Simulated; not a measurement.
**P₂+ (doublet): inputs that go wrong at distance P1–P2 = 2.439 Å**

3 inputs are run for P₂+ (doublet) as typed; the log has to tell whether the result can be used and what must change.

Method: the settings change from run to run; program: unnamed code, Gaussian basis.

36 further runs of the same task are left out: 8 for a known fault of the program, 23 that didn't finish, 5 set aside as unsound or not needed. Runs told in other sessions of the task aren't counted.

### Step 1. The geometry

The geometry derives from a PBE0/def2-TZVP stationary point (not a proven minimum). One bond is set to the value named and the two fragments are kept rigid.

2 atoms, charge 1, spin multiplicity 2.

Atoms are counted from 1 here; the program's logs count them from 0.

No contacts short enough for the rule that draws bonds.

### Step 2. Input 1

Input file in.yaml:

```yaml
crystal:
  periodic: [false, false, false]
  atoms:
    - {symbol: P, position_ang: [0.000000, 0.000000, 0.000000]}
    - {symbol: P, position_ang: [0.000000, 0.000000, 2.439000]}
basis:
  gaussian: {orbitals: STO-3G}
total_charge: 1
magnetization: {spin_polarized: false, initial_magnetization: 1}
correlation: {method: ccsd_t, frozen_orbitals: {P: 9}}
output: {forces: true}
```

Run with:

```
> dft run in.yaml --threads 1 --pin off --events-out ev --progress --plain --max-ram 2393MiB
```

The log of the run:

```text
Functional definition: HF
  name "HF"
  cite "Fock, Z. Phys. 61, 126 (1930) doi:10.1007/BF01340294"
  parent pbe
  exchange = exact_x
  correlation = 0
Error: the typed cores hold 18 orbitals of each spin, and the molecule has 15 alpha and 14 beta electrons, too few to fill them
```

Wall time 0.03 s (1 thread of Arm Neoverse V1, shared host).

What is wrong: The run was refused. The frozen-orbital counts are incomplete or too large. Cure: leave frozen_orbitals out, or give each element a count that its core has.

### Step 3. Input 2

Input file in.yaml:

```yaml
crystal:
  periodic: [false, false, false]
  atoms:
    - {symbol: P, position_ang: [0.000000, 0.000000, 0.000000]}
    - {symbol: P, position_ang: [0.000000, 0.000000, 2.439000]}
basis:
  gaussian: {orbitals: 6-31G}
total_charge: 1
magnetization: {spin_polarized: false, initial_magnetization: 1}
hamiltonian: {xc: pbe}
correlation: {active_space: {window: {electrons: 3, orbitals: 3}}}
scf: {lower_state_search: full}
```

The command is unchanged.

The log of the run:

```text
Error: invalid value for `correlation.active_space`: it starts from restricted Hartree–Fock orbitals; set hamiltonian.xc: hf without magnetization.spin_polarized
```

It took 0.03 s on 1 thread of Arm Neoverse V1, shared host.

What is wrong: The run was refused. An active space is asked on a functional's orbitals. Fix: start from Hartree-Fock.

### Step 4. Input 3

Input file in.yaml:

```yaml
crystal:
  periodic: [false, false, false]
  atoms:
    - {symbol: P, position_ang: [0.000000, 0.000000, 0.000000]}
    - {symbol: P, position_ang: [0.000000, 0.000000, 2.439000]}
basis:
  gaussian: {orbitals: 6-31G}
total_charge: 1
magnetization: {spin_polarized: false, initial_magnetization: 1}
correlation: {method: mp2, frozen_orbitals: {P: 20}}
accuracy: high
```

The command is unchanged.

The log of the run:

```text
Functional definition: HF
  name "HF"
  cite "Fock, Z. Phys. 61, 126 (1930) doi:10.1007/BF01340294"
  parent pbe
  exchange = exact_x
  correlation = 0
Error: the typed cores hold 40 orbitals of each spin, and the molecule has 15 alpha and 14 beta electrons, too few to fill them
```

Run time: 0.03 s. Hardware: 1 thread of Arm Neoverse V1, shared host.

What is wrong: The run was refused. The frozen-orbital counts are incomplete or too large. To mend it, leave frozen_orbitals out, or give each element a count that its core has.

### Step 5. Summary

```csv
input,level,ended,cause,time
1,CCSD(T) on ROHF/STO-3G,refused,the frozen-orbital counts are incomplete or too large,0.03 s
2,"CASSCF(3,3)/6-31G",refused,an active space is asked on a functional's orbitals,0.03 s
3,MP2 on ROHF/6-31G,refused,the frozen-orbital counts are incomplete or too large,0.03 s
```

3 refused.
